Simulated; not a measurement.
In DFT-PBE+D3(BJ) with PAW potentials, Cd in the hcp (Mg type) structure (P6_3/mmc) relaxes to a = 2.995 Å, c = 5.467 Å. Cd has 12 nearest neighbours from 3.00 Å (anticuboctahedral).

Electronic character: metallic (no gap).

Measured, for comparison: V (Å³/atom) 21.01 [static lattice; 0 K; as given in K. Lejaeghere, V. Van Speybroeck, G. Van Oost et al., Critical reviews in solid state and materials sciences (2013), arXiv:1204.2733] against 21.24. The calculation is for a static lattice.

The cell was relaxed with PBE+D3(BJ) under the symmetry of its start. The pairwise dispersion correction was not fitted to metals. Axis ratios of metals converge slowly with the k-mesh, so a and c are less sure than the volume. Spin–orbit coupling is left out wherever it is not named.

Potentials: the later of the program's two PAW sets.
